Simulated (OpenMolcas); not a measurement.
# OCS (carbonyl sulfide): a chain of runs

Aim: the energy (UHF/STO-3G), then a single-point energy (CASSCF(4,4)/STO-3G), then a single-point energy (CASPT2(4,4)/STO-3G), then a single-point energy (SC-NEVPT2(4,4)/STO-3G), then a single-point energy (MRCI(4,4)/STO-3G) of OCS (carbonyl sulfide). 

The calculation is run with OpenMolcas 26.06.

3 further runs of the same task are left out: 1 for a known fault of the program, 2 that didn't finish.

**Experimental background.**

Microwave absorption spectroscopy gives ground-state bond lengths of $116 \pm 2$ pm for O–C and $156 \pm 3$ pm for C–S, quoted from earlier work [4]. These margins are unusually wide for microwave work on so small a molecule.

Laser-induced electron diffraction images the molecule within femtoseconds of ionization. For a cold beam of nearly pure ground-state OCS, a fit of scattering theory to the data gives $115 \pm 3$ pm for O–C and $155 \pm 4$ pm for C–S [4]. Both agree with the microwave values within the uncertainties. Freeing the O–S distance in the fit gives 270 pm, which the source takes as a linear molecule without sign of stretching [4].

Infrared spectroscopy of ices gives band positions for OCS in condensed surroundings. The C–O stretch lies at $2049\ \mathrm{cm^{-1}}$ in solid OCS on compact amorphous solid water at 10 K [2], and near $2040\ \mathrm{cm^{-1}}$ for OCS formed in irradiated CO:H$_2$S ice at 6 and 25 K [3]. In irradiated $^{13}$C$^{18}$O:CS$_2$ ice at 7 K, $^{18}$O$^{13}$CS is clearly identified at $1955\ \mathrm{cm^{-1}}$, whereas the $^{18}$OCS feature at $2009\ \mathrm{cm^{-1}}$ overlaps with C$_3$S$_2$ bands [3]. A band at $860\ \mathrm{cm^{-1}}$, seen when OCS and H atoms are codeposited on the water ice at 10 K, is assigned to the C–S stretch [2]. A harmonic calculation on the free molecule should place the C–O stretch higher, because anharmonicity lowers the fundamental by roughly $30\ \mathrm{cm^{-1}}$ and the ice lowers it further.

Infrared measurements in liquid argon give complexation enthalpies, from which energies for the isolated tetrel-bonded complexes are derived with large computed solvation, thermal and zero-point corrections: $-14.1 \pm 0.9$ kJ/mol with trimethylamine and $-13.6 \pm 1.2$ kJ/mol with dimethyl ether [1]. The difference lies within the uncertainties.

The experimental dipole moment, quoted from earlier work, is 0.715 D, described as pointing from O to S [1].

Sources

[1] "A Combined Experimental/Quantum-Chemical Study of Tetrel, Pnictogen, and Chalcogen Bonds of Linear Triatomic Molecules" (2021, doi:10.3390/molecules26226767)
[2] "Successive H-atom addition to solid OCS on compact amorphous solid water" (2021, arXiv:2109.02296)
[3] "Ice origins of OCS and chemistry of CS2-bearing ice mantles" (2024, arXiv:2410.07736)
[4] "Atomic-resolution imaging of carbonyl sulfide by laser-induced electron diffraction" (2019, arXiv:1905.03541)

The runs below aren't set against these values.

**1. Starting point**

The species is OCS (3 atoms), meant as a singlet with charge 0. As SMILES, `O=C=S`. The O1–C2 distance was set to 2.020 Å, away from the relaxed value. At this shape a bond of the SMILES string is far longer than usual.

Bond lengths: C2–S3 1.538 Å. A long bond or contact: O1–C2 2.020 Å.

**2. The energy at UHF/STO-3G (run 1)**

Input file step1.input:

```
* COS Hartree-Fock

&GATEWAY
 BasLib = $CurrDir
 Coord
 3
 angstrom
 O        1.536394       1.144959       0.970462
 C        0.092740       0.066300       0.058350
 S       -1.010430      -0.748980      -0.637910
 Basis = STO-3G
 Group = NoSym

&SEWARD

&SCF
 UHF
 Scramble = 0.25
 PrOrbitals = 1 1
```

The basis set STO-3G is read from a file made from the Basis Set Exchange's data (not shown).

Command:

```bash
$ export MOLCAS_MEM=1860
$ pymolcas step1.input > step1.log
```

Standard output:

```text
--- Start Module: gateway ---
[...]
--- Stop Module: gateway /rc=_RC_ALL_IS_WELL_ ---
--- Start Module: seward ---
[...]
      Basis functions           19
--- Stop Module: seward /rc=_RC_ALL_IS_WELL_ ---
--- Start Module: scf ---
[...]
       Convergence after  35 Iterations
[...]
::    Total SCF energy                               -504.2090236498
[...]
      Total spin, S                                     0.6055250388
[...]
      Total electronic charge=   30.000000
      Total            charge=   -0.000000
[...]
      Dipole Moment (debye):
      Origin of the operator (angstrom)=   -0.1104   -0.0807   -0.0696
                   X= -1.1359E+00               Y= -8.4230E-01               Z= -7.1683E-01           Total=  1.5855E+00
      Quadrupole Moment (debye*angstrom):
[...]
--- Stop Module: scf /rc=_RC_ALL_IS_WELL_ ---
[...]
```

Wall time 1.8 s (1 thread of Arm Neoverse V2, shared host); peak memory 0.37 GiB.

**3. The energy at CASSCF(4,4)/STO-3G (run 2)**

Input file step2.input:

```
* COS CASSCF
>>> EXPORT MOLCAS_PRINT=2
&GATEWAY
BasLib = $CurrDir
Coord
3
angstrom
O        1.536394       1.144959       0.970462
C        0.092740       0.066300       0.058350
S       -1.010430      -0.748980      -0.637910
Basis = STO-3G
Group = NoSym
&SEWARD
&RASSCF
FileOrb = $CurrDir/step1.UnaOrb
Spin = 1
Nactel = 4 0 0
Inactive = 13
Ras2 = 4
OrbListing = Nothing
OrbAppear = Compact
```

The basis set STO-3G is read from a file made from the Basis Set Exchange's data (not shown).

Command:

```bash
$ export MOLCAS_MEM=1860
$ pymolcas step2.input > step2.log
```

Standard output:

```text
--- Start Module: gateway ---
[...]
--- Stop Module: gateway /rc=_RC_ALL_IS_WELL_ ---
--- Start Module: seward ---
[...]
      Basis functions           19
--- Stop Module: seward /rc=_RC_ALL_IS_WELL_ ---
--- Start Module: rasscf ---
[...]
      Number of active orbitals                  4
[...]
      Spin quantum number                      0.0
[...]
      Active orbitals                            4
[...]
      Number of CSFs                            20
[...]
      Number of root(s) required                 1
[...]
      Convergence after 16 iterations
[...]
      printout of CI-coefficients larger than  0.05 for root  1
      energy=    -504.229375
      conf/sym  1111     Coeff  Weight
             1  2200  -0.79679 0.63488
             3  2u0d   0.06414 0.00411
             6  2020   0.10130 0.01026
             8  2002   0.36361 0.13221
            10  udud   0.32955 0.10860
            12  0220   0.19622 0.03850
[...]
      Natural orbitals and occupation numbers for root  1
      sym 1:   1.688235   1.476330   0.329720   0.505715
      ************************************************************************************************************************
      *                                                    Final results                                                     *
[...]
::    RASSCF root number  1 Total energy:   -504.22937525
[...]
      Total electronic charge=   30.000000
      Total            charge=   -0.000000
[...]
      Dipole Moment (debye):
      Origin of the operator (angstrom)=   -0.1104   -0.0807   -0.0696
                   X=  1.4031E-01               Y=  1.0358E-01               Z=  8.7428E-02           Total=  1.9509E-01
      Quadrupole Moment (debye*angstrom):
[...]
--- Stop Module: rasscf /rc=_RC_ALL_IS_WELL_ ---
[...]
```

Wall time 1.5 s (1 thread of Arm Neoverse V2, shared host); peak memory 0.37 GiB.

**4. A single-point energy at CASPT2(4,4)/STO-3G (run 3)**

Input file step3.input:

```
* COS CASPT2
>>> EXPORT MOLCAS_PRINT=2

&GATEWAY
 BasLib = $CurrDir
 Coord
 3
 angstrom
 O        1.536394       1.144959       0.970462
 C        0.092740       0.066300       0.058350
 S       -1.010430      -0.748980      -0.637910
 Basis = STO-3G
 Group = NoSym

&SEWARD

&RASSCF
 FileOrb = $CurrDir/step2.RasOrb
 Spin = 1
 Nactel = 4 0 0
 Inactive = 13
 Ras2 = 4
 OrbListing = Nothing
 OrbAppear = Compact

&CASPT2
 Imaginary = 0.1
 Frozen = 7
```

The basis set STO-3G is read from a file made from the Basis Set Exchange's data (not shown).

Command:

```bash
$ export MOLCAS_MEM=1860
$ pymolcas step3.input > step3.log
```

Standard output:

```text
--- Start Module: gateway ---
[...]
--- Stop Module: gateway /rc=_RC_ALL_IS_WELL_ ---
[...]
      Basis functions           19
[...]
--- Start Module: rasscf ---
[...]
      Number of active orbitals                  4
[...]
      Spin quantum number                      0.0
[...]
      Active orbitals                            4
[...]
      Number of CSFs                            20
[...]
      Number of root(s) required                 1
[...]
      Convergence after  4 iterations
[...]
      printout of CI-coefficients larger than  0.05 for root  1
      energy=    -504.229375
      conf/sym  1111     Coeff  Weight
             1  2200  -0.79679 0.63488
             3  2u0d   0.06414 0.00411
             6  2020   0.10129 0.01026
             8  2002   0.36361 0.13221
            10  udud   0.32955 0.10860
            12  0220   0.19622 0.03850
[...]
      Natural orbitals and occupation numbers for root  1
      sym 1:   1.688233   1.476323   0.329721   0.505723
      ************************************************************************************************************************
      *                                                    Final results                                                     *
[...]
::    RASSCF root number  1 Total energy:   -504.22937525
[...]
      Total electronic charge=   30.000000
      Total            charge=   -0.000000
[...]
      Dipole Moment (debye):
      Origin of the operator (angstrom)=   -0.1104   -0.0807   -0.0696
                   X=  1.4028E-01               Y=  1.0356E-01               Z=  8.7409E-02           Total=  1.9504E-01
      Quadrupole Moment (debye*angstrom):
[...]
--- Stop Module: rasscf /rc=_RC_ALL_IS_WELL_ ---
--- Start Module: caspt2 ---
[...]
 ###    WARNING: User changed nr of frozen orbitals.                         ###
 ###############################################################################
[...]
      E2 (Variational):          -0.0990954182
      Total energy:            -504.3284706695
[...]
      Reference weight:           0.92950
[...]
::    CASPT2 Root  1     Total energy:   -504.32847067
[...]
--- Stop Module: caspt2 /rc=_RC_ALL_IS_WELL_ ---
[...]
```

It took 1.4 s on 1 thread of Arm Neoverse V2, shared host; peak memory 0.37 GiB.

**5. The energy at SC-NEVPT2(4,4)/STO-3G (run 4)**

Input file step4.inp:

```
* COS NEVPT2

&GATEWAY
  BasLib=$CurrDir
  Coord
  3
  angstrom
  O        1.536394       1.144959       0.970462
  C        0.092740       0.066300       0.058350
  S       -1.010430      -0.748980      -0.637910
  Basis=STO-3G
  Group=NoSym

&SEWARD

&RASSCF
  FileOrb=$CurrDir/step2.RasOrb
  Spin=1
  Nactel=4 0 0
  Inactive=13
  Ras2=4
  OrbListing=Nothing
  OrbAppear=Compact

&CASPT2
  SC-NEVPT2
  Frozen=7
```

The basis set STO-3G is read from a file made from the Basis Set Exchange's data (not shown).

Command:

```bash
$ export MOLCAS_MEM=1860
$ pymolcas step4.inp > step4.log
```

Standard output:

```text
--- Start Module: gateway ---
[...]
--- Stop Module: gateway /rc=_RC_ALL_IS_WELL_ ---
[...]
      Basis functions           19
[...]
--- Start Module: rasscf ---
[...]
      Number of active orbitals                  4
[...]
      Spin quantum number                      0.0
[...]
      Active orbitals                            4
[...]
      Number of CSFs                            20
[...]
      Number of root(s) required                 1
[...]
      Convergence after  4 iterations
[...]
      printout of CI-coefficients larger than  0.05 for root  1
      energy=    -504.229375
      conf/sym  1111     Coeff  Weight
             1  2200  -0.79679 0.63488
             3  2u0d   0.06414 0.00411
             6  2020   0.10129 0.01026
             8  2002   0.36361 0.13221
            10  udud   0.32955 0.10860
            12  0220   0.19622 0.03850
[...]
      Natural orbitals and occupation numbers for root  1
      sym 1:   1.688233   1.476323   0.329721   0.505723
      ************************************************************************************************************************
      *                                                    Final results                                                     *
[...]
::    RASSCF root number  1 Total energy:   -504.22937525
[...]
      Total electronic charge=   30.000000
      Total            charge=   -0.000000
[...]
      Dipole Moment (debye):
      Origin of the operator (angstrom)=   -0.1104   -0.0807   -0.0696
                   X=  1.4028E-01               Y=  1.0356E-01               Z=  8.7409E-02           Total=  1.9504E-01
      Quadrupole Moment (debye*angstrom):
[...]
--- Stop Module: rasscf /rc=_RC_ALL_IS_WELL_ ---
--- Start Module: caspt2 ---
[...]
 ###    WARNING: User changed nr of frozen orbitals.                         ###
 ###############################################################################
[...]
      E2 (Variational):          -0.0895266398
[...]
      E2 (Variational):          -0.0890340765
      Total energy:            -504.3184093277
[...]
      Reference weight:           0.94371
[...]
::    SC-NEVPT2 Root  1     Total energy:   -504.31840933
[...]
--- Stop Module: caspt2 /rc=_RC_ALL_IS_WELL_ ---
[...]
```

Wall time 1.3 s (1 thread of Arm Neoverse V2, shared host); peak memory 0.37 GiB.

**6. A single-point energy at MRCI(4,4)/STO-3G (run 5)**

Input file step5.input:

```
&GATEWAY
  BasLib = $CurrDir
  Coord
  3
  angstrom
  O        1.536394       1.144959       0.970462
  C        0.092740       0.066300       0.058350
  S       -1.010430      -0.748980      -0.637910
  Basis = STO-3G
  Group = NoSym

&SEWARD

&RASSCF
  FileOrb = $CurrDir/step2.RasOrb
  Spin = 1
  Nactel = 4 0 0
  Inactive = 13
  Ras2 = 4
  OrbListing = Nothing
  OrbAppear = Compact

&MOTRA
  LumOrb
  Frozen = 7

&GUGA
  Electrons = 16
  Spin = 1
  Inactive = 6
  Active = 4
  CIAll = 1

&MRCI
  SDCI
```

The basis set STO-3G is read from a file made from the Basis Set Exchange's data (not shown).

Command:

```bash
$ export MOLCAS_MEM=1860
$ pymolcas step5.input > step5.log
```

Standard output:

```text
--- Start Module: gateway ---
[...]
--- Stop Module: gateway /rc=_RC_ALL_IS_WELL_ ---
[...]
      Basis functions           19
[...]
      Number of active orbitals                  4
[...]
      Spin quantum number                      0.0
[...]
      Active orbitals                            4
[...]
      Number of CSFs                            20
[...]
      Number of root(s) required                 1
[...]
      Convergence after  4 iterations
[...]
      printout of CI-coefficients larger than  0.05 for root  1
      energy=    -504.229375
      conf/sym  1111     Coeff  Weight
             1  2200  -0.79679 0.63488
             3  2u0d   0.06414 0.00411
             6  2020   0.10129 0.01026
             8  2002   0.36361 0.13221
            10  udud   0.32955 0.10860
            12  0220   0.19622 0.03850
[...]
      Natural orbitals and occupation numbers for root  1
      sym 1:   1.688233   1.476323   0.329721   0.505723
      ************************************************************************************************************************
      *                                                    Final results                                                     *
[...]
::    RASSCF root number  1 Total energy:   -504.22937525
[...]
      Dipole Moment (debye):
      Origin of the operator (angstrom)=   -0.1104   -0.0807   -0.0696
                   X=  1.4028E-01               Y=  1.0356E-01               Z=  8.7409E-02           Total=  1.9504E-01
      Quadrupole Moment (debye*angstrom):
[...]
      *** WARNING: Default frozen orbitals is overwritten by user input.
      *** Default values:   7
[...]
--- Start Module: guga ---
[...]
--- Stop Module: guga /rc=_RC_ALL_IS_WELL_ ---
--- Start Module: mrci ---
[...]
       (But an ACPF correction will be computed)
       USE THE DEFAULT ACPF G-VALUE GFAC=  0.12500000000000000
[...]
                      CI ENERGY:  -504.33861045
[...]
                ACPF CORRECTION:    -0.01346581
[...]
      Total electronic charge=   30.000000
      Total            charge=    0.000000
[...]
     ACPF CORRECTION:     -0.01346581
[...]
  CI State   1     Total energy:   -504.33861045     QDav:     -0.01566537     QACPF:     -0.01346581
[...]
--- Stop Module: mrci /rc=_RC_ALL_IS_WELL_ ---
[...]
```

Run time: 2.5 s. Hardware: 1 thread of Arm Neoverse V2, shared host; peak memory 0.37 GiB.

**7. Results**

| quantity | value |
| --- | --- |
| run 1, UHF/STO-3G: total energy | -504.20902 Eh |
| run 1, UHF/STO-3G: dipole moment | 1.59 D |
| run 1, UHF/STO-3G: HOMO energy | -8.38 eV |
| run 1, UHF/STO-3G: LUMO energy | 6.35 eV |
| run 1, UHF/STO-3G: HOMO–LUMO gap | 14.73 eV |
| run 1, UHF/STO-3G: ⟨S²⟩ | 0.972 |
| run 2, CASSCF(4,4)/STO-3G: total energy | -504.22938 Eh |
| run 2, CASSCF(4,4)/STO-3G: dipole moment (CASSCF density) | 0.20 D |
| run 3, CASPT2(4,4)/STO-3G: total energy | -504.32847 Eh |
| run 3, CASPT2(4,4)/STO-3G: dipole moment (CASSCF density) | 0.20 D |
| run 4, SC-NEVPT2(4,4)/STO-3G: total energy | -504.31841 Eh |
| run 4, SC-NEVPT2(4,4)/STO-3G: dipole moment (CASSCF density) | 0.20 D |
| run 5, MRCI(4,4)/STO-3G: total energy | -504.33861 Eh |
| run 5, MRCI(4,4)/STO-3G: dipole moment (CASSCF density) | 0.20 D |

⟨S²⟩ (run 1, UHF/STO-3G) is 0.97 where a pure singlet has 0.00: the reference is spin-contaminated. Mulliken charges (run 3, CASPT2(4,4)/STO-3G) of the CASSCF density run from -0.12 on C2 to +0.12 on S3; they depend strongly on the basis. Mulliken charges (run 5, MRCI(4,4)/STO-3G) of the CASSCF density run from -0.12 on C2 to +0.12 on S3.
